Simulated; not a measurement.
# AlPNH (triplet): B3LYP, wB97M-V, B2PLYP, RPA-PBE over vertical spin and charge gaps and displaced geometries, cc-pVDZ, part 2 of 3

Gaussian basis; cc-pVDZ, all electrons in the functionals, frozen cores in the correlation of double hybrids and RPA. The steps go on from the part before.

## (13) wB97M-V, charge 1, quartet

The input, in.yaml:

```yaml
crystal:
  periodic: [false, false, false]
  atoms:
    - {symbol: Al, position_ang: [0.000000, 0.178691, 1.200401]}
    - {symbol: P, position_ang: [0.000000, 0.289240, -1.098974]}
    - {symbol: N, position_ang: [0.000000, -1.021284, -0.078453]}
    - {symbol: H, position_ang: [0.000000, 0.520480, 2.727908]}
basis:
  gaussian: {orbitals: cc-pVDZ}
total_charge: 1
magnetization: {spin_polarized: true, initial_magnetization: 3}
hamiltonian: {xc: {name: wB97M-V}}
output: {forces: true, orbitals: {seedname: orbitals}}
```

Run with:

```
dft run in.yaml --threads 1 --pin off --events-out ev --progress --plain --max-ram 2393MiB
```

The log of the run:

```text
Functional definition: wB97M-V
  name "wB97M-V"
  cite "Mardirossian & Head-Gordon, J. Chem. Phys. 144, 214110 (2016) doi:10.1063/1.4952647"
  cite "Becke, J. Chem. Phys. 107, 8554 (1997) doi:10.1063/1.475007"
  cite "Vydrov & Van Voorhis, J. Chem. Phys. 133, 244103 (2010) doi:10.1063/1.3521275"
  # Of w^i u^j: cxij and so on, Table III.
  parameter omega = 0.3/bohr
  parameter cx = 0.15
  parameter cx01 = 1.007
  parameter cx10 = 0.259
  parameter css00 = 0.443
  parameter css04 = -1.437
  parameter css10 = -4.535
  parameter css20 = -3.390
  parameter css43 = 4.278
  parameter cos00 = 1.000
  parameter cos10 = 1.358
  parameter cos20 = 2.924
  parameter cos21 = -8.812
  parameter cos60 = -1.390
  parameter cos61 = 9.142
  parameter b = 6.0
  parameter c = 0.01
  gx(w, u) = 1 - cx + cx01*u + cx10*w
  gss(w, u) = css00 + css04*u^4 + css10*w + css20*w^2 + css43*w^4*u^3
  gos(w, u) = cos00 + cos10*w + (cos20 + cos21*u)*w^2 + (cos60 + cos61*u)*w^6
  exchange = spin_sum(e_x_unif_sr(omega)*gx(b97_w, b97_u_x)) + cx*exact_x_sr(omega) + exact_x_lr(omega)
  correlation = spin_sum(e_c_pw_mod_same_spin*gss(b97_w, b97_u_same))
      + integral(e_c_pw_mod_opposite_spin*gos(b97_w_opposite, b97_u_opposite)) + vv10(b, c)
552 factors; integrals over basis functions are off by at most 9.7e-4 eV
167 factors; integrals over basis functions are off by at most 1.6e-5 eV
mean field evaluation 1: about -17356.7729 eV, gradient 6.1e1 eV
mean field evaluation 2: about -17260.4996 eV, gradient 1.1e2 eV
mean field evaluation 4: about -17376.1396 eV, gradient 7.2e0 eV
mean field evaluation 8: about -17377.4671 eV, gradient 1.1e0 eV
mean field evaluation 16: about -17377.7614 eV, gradient 7.3e-2 eV
mean field evaluation 32: about -17377.7616 eV, gradient 1.6e-5 eV
mean field -17377.76162997 eV, -638.6209608316 hartree, gradient 7.2e-6 eV, S^2 3.765815; 3 other end points of the search recorded, 0 dependent functions left out
the calculation of the forces begins
reference -17377.76167107 eV, -638.6209623419 hartree; 19, 16 occupied and 36, 39 virtual orbitals, 552 factors
Total energy: -17377.76167107 eV, -638.6209623419 hartree
Atom 0 at     0.000000     0.178691     1.200401 Å, force     0.000000     1.418784     3.092145 eV/Å
Atom 1 at     0.000000     0.289240    -1.098974 Å, force     0.000000     1.271700    -1.914788 eV/Å
Atom 2 at     0.000000    -1.021284    -0.078453 Å, force    -0.000000    -2.761753    -0.863111 eV/Å
Atom 3 at     0.000000     0.520480     2.727908 Å, force    -0.000000     0.071269    -0.314246 eV/Å
Dipole moment:     0.000000     0.343867     0.362753 e Å
```

It took 24 s on 1 thread of Arm Neoverse V1, shared host.

From the report: ⟨S²⟩ of the determinant 3.766 (pure quartet: 3.75).

From charge 0, triplet: +985.5 kJ/mol.

## (14) wB97M-V, displaced geometry v1

The input, in.yaml:

```yaml
crystal:
  periodic: [false, false, false]
  atoms:
    - {symbol: Al, position_ang: [-0.007925, 0.177528, 1.215787]}
    - {symbol: P, position_ang: [-0.008758, 0.271935, -1.094741]}
    - {symbol: N, position_ang: [0.039206, -0.979279, -0.116834]}
    - {symbol: H, position_ang: [-0.063571, 0.499671, 2.719330]}
basis:
  gaussian: {orbitals: cc-pVDZ}
magnetization: {spin_polarized: true, initial_magnetization: 2}
hamiltonian: {xc: {name: wB97M-V}}
output: {forces: true, orbitals: {seedname: orbitals}}
```

Launched as before.

The log of the run:

```text
Functional definition: wB97M-V
  name "wB97M-V"
  cite "Mardirossian & Head-Gordon, J. Chem. Phys. 144, 214110 (2016) doi:10.1063/1.4952647"
  cite "Becke, J. Chem. Phys. 107, 8554 (1997) doi:10.1063/1.475007"
  cite "Vydrov & Van Voorhis, J. Chem. Phys. 133, 244103 (2010) doi:10.1063/1.3521275"
  # Of w^i u^j: cxij and so on, Table III.
  parameter omega = 0.3/bohr
  parameter cx = 0.15
  parameter cx01 = 1.007
  parameter cx10 = 0.259
  parameter css00 = 0.443
  parameter css04 = -1.437
  parameter css10 = -4.535
  parameter css20 = -3.390
  parameter css43 = 4.278
  parameter cos00 = 1.000
  parameter cos10 = 1.358
  parameter cos20 = 2.924
  parameter cos21 = -8.812
  parameter cos60 = -1.390
  parameter cos61 = 9.142
  parameter b = 6.0
  parameter c = 0.01
  gx(w, u) = 1 - cx + cx01*u + cx10*w
  gss(w, u) = css00 + css04*u^4 + css10*w + css20*w^2 + css43*w^4*u^3
  gos(w, u) = cos00 + cos10*w + (cos20 + cos21*u)*w^2 + (cos60 + cos61*u)*w^6
  exchange = spin_sum(e_x_unif_sr(omega)*gx(b97_w, b97_u_x)) + cx*exact_x_sr(omega) + exact_x_lr(omega)
  correlation = spin_sum(e_c_pw_mod_same_spin*gss(b97_w, b97_u_same))
      + integral(e_c_pw_mod_opposite_spin*gos(b97_w_opposite, b97_u_opposite)) + vv10(b, c)
552 factors; integrals over basis functions are off by at most 9.9e-4 eV
167 factors; integrals over basis functions are off by at most 1.6e-5 eV
mean field evaluation 1: about -17381.2102 eV, gradient 3.7e1 eV
mean field evaluation 2: about -17369.5084 eV, gradient 6.0e1 eV
mean field evaluation 4: about -17387.7377 eV, gradient 8.4e-1 eV
mean field evaluation 8: about -17387.8206 eV, gradient 9.7e-2 eV
mean field evaluation 16: about -17387.8214 eV, gradient 2.5e-3 eV
mean field evaluation 32: about -17387.8214 eV, gradient 7.7e-6 eV
mean field -17387.82142870 eV, -638.9906516159 hartree, gradient 7.7e-6 eV, S^2 2.010084; 4 other end points of the search recorded, 0 dependent functions left out
the calculation of the forces begins
reference -17387.82147030 eV, -638.9906531448 hartree; 19, 17 occupied and 36, 38 virtual orbitals, 552 factors
Total energy: -17387.82147030 eV, -638.9906531448 hartree
Atom 0 at    -0.007925     0.177528     1.215787 Å, force    -0.042069     0.113598     0.045137 eV/Å
Atom 1 at    -0.008758     0.271935    -1.094741 Å, force    -0.093472     2.798618    -2.459861 eV/Å
Atom 2 at     0.039206    -0.979279    -0.116834 Å, force     0.119625    -2.936480     2.070555 eV/Å
Atom 3 at    -0.063571     0.499671     2.719330 Å, force     0.015916     0.024264     0.344169 eV/Å
Dipole moment:    -0.003042     0.291129     0.605339 e Å
```

Run time: 23 s. Hardware: 1 thread of Arm Neoverse V1, shared host.

From the report: ⟨S²⟩ of the determinant 2.010 (pure triplet: 2.00).

From charge 0, triplet: +14.8 kJ/mol.

## (15) wB97M-V, displaced geometry v2

The input, in.yaml:

```yaml
crystal:
  periodic: [false, false, false]
  atoms:
    - {symbol: Al, position_ang: [0.086996, 0.180849, 1.194526]}
    - {symbol: P, position_ang: [-0.077878, 0.299771, -1.093256]}
    - {symbol: N, position_ang: [-0.001258, -1.043176, -0.080915]}
    - {symbol: H, position_ang: [0.081851, 0.443318, 2.743660]}
basis:
  gaussian: {orbitals: cc-pVDZ}
magnetization: {spin_polarized: true, initial_magnetization: 2}
hamiltonian: {xc: {name: wB97M-V}}
output: {forces: true, orbitals: {seedname: orbitals}}
```

Launched as before.

The log of the run:

```text
Functional definition: wB97M-V
  name "wB97M-V"
  cite "Mardirossian & Head-Gordon, J. Chem. Phys. 144, 214110 (2016) doi:10.1063/1.4952647"
  cite "Becke, J. Chem. Phys. 107, 8554 (1997) doi:10.1063/1.475007"
  cite "Vydrov & Van Voorhis, J. Chem. Phys. 133, 244103 (2010) doi:10.1063/1.3521275"
  # Of w^i u^j: cxij and so on, Table III.
  parameter omega = 0.3/bohr
  parameter cx = 0.15
  parameter cx01 = 1.007
  parameter cx10 = 0.259
  parameter css00 = 0.443
  parameter css04 = -1.437
  parameter css10 = -4.535
  parameter css20 = -3.390
  parameter css43 = 4.278
  parameter cos00 = 1.000
  parameter cos10 = 1.358
  parameter cos20 = 2.924
  parameter cos21 = -8.812
  parameter cos60 = -1.390
  parameter cos61 = 9.142
  parameter b = 6.0
  parameter c = 0.01
  gx(w, u) = 1 - cx + cx01*u + cx10*w
  gss(w, u) = css00 + css04*u^4 + css10*w + css20*w^2 + css43*w^4*u^3
  gos(w, u) = cos00 + cos10*w + (cos20 + cos21*u)*w^2 + (cos60 + cos61*u)*w^6
  exchange = spin_sum(e_x_unif_sr(omega)*gx(b97_w, b97_u_x)) + cx*exact_x_sr(omega) + exact_x_lr(omega)
  correlation = spin_sum(e_c_pw_mod_same_spin*gss(b97_w, b97_u_same))
      + integral(e_c_pw_mod_opposite_spin*gos(b97_w_opposite, b97_u_opposite)) + vv10(b, c)
552 factors; integrals over basis functions are off by at most 9.6e-4 eV
167 factors; integrals over basis functions are off by at most 1.5e-5 eV
mean field evaluation 1: about -17381.4437 eV, gradient 3.7e1 eV
mean field evaluation 2: about -17369.0036 eV, gradient 6.1e1 eV
mean field evaluation 4: about -17387.8955 eV, gradient 9.5e-1 eV
mean field evaluation 8: about -17387.9814 eV, gradient 1.2e-1 eV
mean field evaluation 16: about -17387.9827 eV, gradient 2.4e-3 eV
mean field -17387.98265293 eV, -638.9965764971 hartree, gradient 5.3e-5 eV, S^2 2.013790; 2 other end points of the search recorded, 0 dependent functions left out
the calculation of the forces begins
reference -17387.98269454 eV, -638.9965780265 hartree; 19, 17 occupied and 36, 38 virtual orbitals, 552 factors
Total energy: -17387.98269454 eV, -638.9965780265 hartree
Atom 0 at     0.086996     0.180849     1.194526 Å, force    -0.095073     0.038587     0.735688 eV/Å
Atom 1 at    -0.077878     0.299771    -1.093256 Å, force    -0.003161     0.240893    -0.519486 eV/Å
Atom 2 at    -0.001258    -1.043176    -0.080915 Å, force     0.023217    -0.351198    -0.085067 eV/Å
Atom 3 at     0.081851     0.443318     2.743660 Å, force     0.075016     0.071718    -0.131136 eV/Å
Dipole moment:     0.064078     0.354527     0.542423 e Å
```

Wall time 16 s (1 thread of Arm Neoverse V1, shared host).

From the report: ⟨S²⟩ of the determinant 2.014 (pure triplet: 2.00).

From charge 0, triplet: -0.7 kJ/mol.

## (16) B2PLYP, charge 0, triplet

The input, in.yaml:

```yaml
crystal:
  periodic: [false, false, false]
  atoms:
    - {symbol: Al, position_ang: [0.000000, 0.178691, 1.200401]}
    - {symbol: P, position_ang: [0.000000, 0.289240, -1.098974]}
    - {symbol: N, position_ang: [0.000000, -1.021284, -0.078453]}
    - {symbol: H, position_ang: [0.000000, 0.520480, 2.727908]}
basis:
  gaussian: {orbitals: cc-pVDZ}
magnetization: {spin_polarized: true, initial_magnetization: 2}
hamiltonian: {xc: {name: B2PLYP}}
correlation: {electrons: outside_noble_gas}
```

Same command.

The log of the run (excerpt; [...] marks lines left out):

```text
Functional definition: B2PLYP
  name "B2PLYP"
  cite "Grimme, J. Chem. Phys. 124, 034108 (2006) doi:10.1063/1.2148954"
  cite "Becke, Phys. Rev. A 38, 3098 (1988) doi:10.1103/PhysRevA.38.3098"
  cite "Lee, Yang & Parr, Phys. Rev. B 37, 785 (1988) doi:10.1103/PhysRevB.37.785"
[...]
552 factors; integrals over basis functions are off by at most 9.7e-4 eV
[...]
mean field -17378.22777546 eV, -638.6380913622 hartree, gradient 4.7e-6 eV, S^2 2.038147; 0 other end points of the search recorded, 0 dependent functions left out
11 core orbitals not correlated: weight in the atoms' cores, before any rotation towards them, 1.000 or more for the frozen orbitals, at most 0.000 for the correlated occupied ones
reference -17378.22791467 eV, -638.6380964782 hartree; 8, 6 occupied and 36, 38 virtual orbitals, 552 factors
second order -10.83490092 eV of doubles, -0.00000000 eV of singles
Total energy: -17381.15333792 eV, -638.7456037996 hartree
```

It took 2.5 s on 1 thread of Arm Neoverse V1, shared host.

From the report: ⟨S²⟩ of the determinant 2.038 (pure triplet: 2.00).

## (17) B2PLYP, charge 0, singlet

Changes to in.yaml since step 16:

```diff
@@ -9,3 +9,3 @@
   gaussian: {orbitals: cc-pVDZ}
-magnetization: {spin_polarized: true, initial_magnetization: 2}
+magnetization: {spin_polarized: true, initial_magnetization: 0}
 hamiltonian: {xc: {name: B2PLYP}}
```

The command is unchanged.

The log of the run (excerpt; [...] marks lines left out):

```text
Functional definition: B2PLYP
  name "B2PLYP"
  cite "Grimme, J. Chem. Phys. 124, 034108 (2006) doi:10.1063/1.2148954"
  cite "Becke, Phys. Rev. A 38, 3098 (1988) doi:10.1103/PhysRevA.38.3098"
  cite "Lee, Yang & Parr, Phys. Rev. B 37, 785 (1988) doi:10.1103/PhysRevB.37.785"
[...]
552 factors; integrals over basis functions are off by at most 9.7e-4 eV
[...]
mean field -17378.55484645 eV, -638.6501109994 hartree, gradient 2.2e-6 eV, S^2 0.204037; 8 other end points of the search recorded, 0 dependent functions left out
11 core orbitals not correlated: weight in the atoms' cores, before any rotation towards them, 1.000 or more for the frozen orbitals, at most 0.000 for the correlated occupied ones
reference -17378.55498584 eV, -638.6501161221 hartree; 7, 7 occupied and 37, 37 virtual orbitals, 552 factors
second order -11.60256006 eV of doubles, -0.00000000 eV of singles
Total energy: -17381.68767706 eV, -638.7652404009 hartree
```

Run time: 8 s. Hardware: 1 thread of Arm Neoverse V1, shared host.

From the report: ⟨S²⟩ of the determinant 0.204 (pure singlet: 0.00).

From charge 0, triplet: -51.6 kJ/mol.

## (18) B2PLYP, charge 0, quintet

Changes to in.yaml since step 17:

```diff
@@ -9,3 +9,3 @@
   gaussian: {orbitals: cc-pVDZ}
-magnetization: {spin_polarized: true, initial_magnetization: 0}
+magnetization: {spin_polarized: true, initial_magnetization: 4}
 hamiltonian: {xc: {name: B2PLYP}}
```

Same command.

The log of the run (excerpt; [...] marks lines left out):

```text
Functional definition: B2PLYP
  name "B2PLYP"
  cite "Grimme, J. Chem. Phys. 124, 034108 (2006) doi:10.1063/1.2148954"
  cite "Becke, Phys. Rev. A 38, 3098 (1988) doi:10.1103/PhysRevA.38.3098"
  cite "Lee, Yang & Parr, Phys. Rev. B 37, 785 (1988) doi:10.1103/PhysRevB.37.785"
[...]
552 factors; integrals over basis functions are off by at most 9.7e-4 eV
[...]
mean field -17373.82463532 eV, -638.4762789466 hartree, gradient 2.6e-6 eV, S^2 6.035308; 14 other end points of the search recorded, 0 dependent functions left out
11 core orbitals not correlated: weight in the atoms' cores, before any rotation towards them, 1.000 or more for the frozen orbitals, at most 0.000 for the correlated occupied ones
reference -17373.82477048 eV, -638.4762839139 hartree; 9, 5 occupied and 35, 39 virtual orbitals, 552 factors
second order -8.77082382 eV of doubles, -0.00000000 eV of singles
Total energy: -17376.19289292 eV, -638.5633108081 hartree
```

It took 18 s on 1 thread of Arm Neoverse V1, shared host.

From the report: ⟨S²⟩ of the determinant 6.035 (pure quintet: 6.00).

From charge 0, triplet: +478.6 kJ/mol.

## (19) B2PLYP, charge 1, doublet

Changes to in.yaml since step 18:

```diff
@@ -9,3 +9,4 @@
   gaussian: {orbitals: cc-pVDZ}
-magnetization: {spin_polarized: true, initial_magnetization: 4}
+total_charge: 1
+magnetization: {spin_polarized: true, initial_magnetization: 1}
 hamiltonian: {xc: {name: B2PLYP}}
```

Launched as before.

The log of the run (excerpt; [...] marks lines left out):

```text
Functional definition: B2PLYP
  name "B2PLYP"
  cite "Grimme, J. Chem. Phys. 124, 034108 (2006) doi:10.1063/1.2148954"
  cite "Becke, Phys. Rev. A 38, 3098 (1988) doi:10.1103/PhysRevA.38.3098"
  cite "Lee, Yang & Parr, Phys. Rev. B 37, 785 (1988) doi:10.1103/PhysRevB.37.785"
[...]
552 factors; integrals over basis functions are off by at most 9.7e-4 eV
[...]
mean field -17371.53033528 eV, -638.3919649755 hartree, gradient 1.5e-6 eV, S^2 0.770457; 6 other end points of the search recorded, 0 dependent functions left out
11 core orbitals not correlated: weight in the atoms' cores, before any rotation towards them, 1.000 or more for the frozen orbitals, at most 0.000 for the correlated occupied ones
reference -17371.53047346 eV, -638.3919700536 hartree; 7, 6 occupied and 37, 38 virtual orbitals, 552 factors
second order -11.26359870 eV of doubles, -0.00000000 eV of singles
Total energy: -17374.57164511 eV, -638.5037310503 hartree
```

Run time: 6.5 s. Hardware: 1 thread of Arm Neoverse V1, shared host.

From the report: ⟨S²⟩ of the determinant 0.770 (pure doublet: 0.75).

From charge 0, triplet: +635.0 kJ/mol.

## (20) B2PLYP, charge 1, quartet

Changes to in.yaml since step 19:

```diff
@@ -10,3 +10,3 @@
 total_charge: 1
-magnetization: {spin_polarized: true, initial_magnetization: 1}
+magnetization: {spin_polarized: true, initial_magnetization: 3}
 hamiltonian: {xc: {name: B2PLYP}}
```

Same command.

The log of the run (excerpt; [...] marks lines left out):

```text
Functional definition: B2PLYP
  name "B2PLYP"
  cite "Grimme, J. Chem. Phys. 124, 034108 (2006) doi:10.1063/1.2148954"
  cite "Becke, Phys. Rev. A 38, 3098 (1988) doi:10.1103/PhysRevA.38.3098"
  cite "Lee, Yang & Parr, Phys. Rev. B 37, 785 (1988) doi:10.1103/PhysRevB.37.785"
[...]
552 factors; integrals over basis functions are off by at most 9.7e-4 eV
[...]
mean field -17368.63384345 eV, -638.2855208638 hartree, gradient 5.2e-6 eV, S^2 3.771022; 6 other end points of the search recorded, 0 dependent functions left out
11 core orbitals not correlated: weight in the atoms' cores, before any rotation towards them, 1.000 or more for the frozen orbitals, at most 0.000 for the correlated occupied ones
reference -17368.63398327 eV, -638.2855260023 hartree; 8, 5 occupied and 36, 39 virtual orbitals, 552 factors
second order -8.46165011 eV of doubles, -0.00000000 eV of singles
Total energy: -17370.91862880 eV, -638.3694851769 hartree
```

Wall time 11 s (1 thread of Arm Neoverse V1, shared host).

From the report: ⟨S²⟩ of the determinant 3.771 (pure quartet: 3.75).

From charge 0, triplet: +987.5 kJ/mol.

## (21) B2PLYP, displaced geometry v1

The input, in.yaml:

```yaml
crystal:
  periodic: [false, false, false]
  atoms:
    - {symbol: Al, position_ang: [-0.007925, 0.177528, 1.215787]}
    - {symbol: P, position_ang: [-0.008758, 0.271935, -1.094741]}
    - {symbol: N, position_ang: [0.039206, -0.979279, -0.116834]}
    - {symbol: H, position_ang: [-0.063571, 0.499671, 2.719330]}
basis:
  gaussian: {orbitals: cc-pVDZ}
magnetization: {spin_polarized: true, initial_magnetization: 2}
hamiltonian: {xc: {name: B2PLYP}}
correlation: {electrons: outside_noble_gas}
```

Same command.

The log of the run (excerpt; [...] marks lines left out):

```text
Functional definition: B2PLYP
  name "B2PLYP"
  cite "Grimme, J. Chem. Phys. 124, 034108 (2006) doi:10.1063/1.2148954"
  cite "Becke, Phys. Rev. A 38, 3098 (1988) doi:10.1103/PhysRevA.38.3098"
  cite "Lee, Yang & Parr, Phys. Rev. B 37, 785 (1988) doi:10.1103/PhysRevB.37.785"
[...]
552 factors; integrals over basis functions are off by at most 9.9e-4 eV
[...]
mean field -17378.07936148 eV, -638.6326372491 hartree, gradient 7.1e-6 eV, S^2 2.031273; 2 other end points of the search recorded, 0 dependent functions left out
11 core orbitals not correlated: weight in the atoms' cores, before any rotation towards them, 1.000 or more for the frozen orbitals, at most 0.000 for the correlated occupied ones
reference -17378.07950008 eV, -638.6326423425 hartree; 8, 6 occupied and 36, 38 virtual orbitals, 552 factors
second order -10.69764034 eV of doubles, -0.00000000 eV of singles
Total energy: -17380.96786297 eV, -638.7387877210 hartree
```

It took 3 s on 1 thread of Arm Neoverse V1, shared host.

From the report: ⟨S²⟩ of the determinant 2.031 (pure triplet: 2.00).

From charge 0, triplet: +17.9 kJ/mol.

## (22) B2PLYP, displaced geometry v2

The input, in.yaml:

```yaml
crystal:
  periodic: [false, false, false]
  atoms:
    - {symbol: Al, position_ang: [0.086996, 0.180849, 1.194526]}
    - {symbol: P, position_ang: [-0.077878, 0.299771, -1.093256]}
    - {symbol: N, position_ang: [-0.001258, -1.043176, -0.080915]}
    - {symbol: H, position_ang: [0.081851, 0.443318, 2.743660]}
basis:
  gaussian: {orbitals: cc-pVDZ}
magnetization: {spin_polarized: true, initial_magnetization: 2}
hamiltonian: {xc: {name: B2PLYP}}
correlation: {electrons: outside_noble_gas}
```

Same command.

The log of the run (excerpt; [...] marks lines left out):

```text
Functional definition: B2PLYP
  name "B2PLYP"
  cite "Grimme, J. Chem. Phys. 124, 034108 (2006) doi:10.1063/1.2148954"
  cite "Becke, Phys. Rev. A 38, 3098 (1988) doi:10.1103/PhysRevA.38.3098"
  cite "Lee, Yang & Parr, Phys. Rev. B 37, 785 (1988) doi:10.1103/PhysRevB.37.785"
[...]
552 factors; integrals over basis functions are off by at most 9.6e-4 eV
[...]
mean field -17378.23663214 eV, -638.6384168392 hartree, gradient 7.9e-6 eV, S^2 2.041400; 0 other end points of the search recorded, 0 dependent functions left out
11 core orbitals not correlated: weight in the atoms' cores, before any rotation towards them, 1.000 or more for the frozen orbitals, at most 0.000 for the correlated occupied ones
reference -17378.23677150 eV, -638.6384219608 hartree; 8, 6 occupied and 36, 38 virtual orbitals, 552 factors
second order -10.87734370 eV of doubles, -0.00000000 eV of singles
Total energy: -17381.17365430 eV, -638.7463504130 hartree
```

Wall time 2.5 s (1 thread of Arm Neoverse V1, shared host).

From the report: ⟨S²⟩ of the determinant 2.041 (pure triplet: 2.00).

From charge 0, triplet: -2.0 kJ/mol.

## (23) RPA-PBE, charge 0, triplet

The input, in.yaml:

```yaml
crystal:
  periodic: [false, false, false]
  atoms:
    - {symbol: Al, position_ang: [0.000000, 0.178691, 1.200401]}
    - {symbol: P, position_ang: [0.000000, 0.289240, -1.098974]}
    - {symbol: N, position_ang: [0.000000, -1.021284, -0.078453]}
    - {symbol: H, position_ang: [0.000000, 0.520480, 2.727908]}
basis:
  gaussian: {orbitals: cc-pVDZ}
magnetization: {spin_polarized: true, initial_magnetization: 2}
hamiltonian: {xc: {name: PBE}}
correlation: {method: rpa, electrons: outside_noble_gas}
```

The command is unchanged.

The log of the run (excerpt; [...] marks lines left out):

```text
Functional definition: PBE
  name "PBE"
  cite "Perdew, Burke & Ernzerhof, Phys. Rev. Lett. 77, 3865 (1996) doi:10.1103/PhysRevLett.77.3865"
  parent pbe
[...]
552 factors; integrals over basis functions are off by at most 9.7e-4 eV
[...]
mean field -17379.73868076 eV, -638.6936161079 hartree, gradient 9.1e-7 eV, S^2 2.007572; 4 other end points of the search recorded, 0 dependent functions left out
11 core orbitals not correlated: weight in the atoms' cores, before any rotation towards them, 1.000 or more for the frozen orbitals, at most 0.000 for the correlated occupied ones
reference -17349.54255258 eV, -637.5839288649 hartree; 8, 6 occupied and 36, 38 virtual orbitals, 552 factors
Total energy: -17363.85263960 eV, -638.1098148632 hartree
```

Run time: 6.5 s. Hardware: 1 thread of Arm Neoverse V1, shared host.

From the report: ⟨S²⟩ of the determinant 2.008 (pure triplet: 2.00).

(Continued in part 3 of 3.)
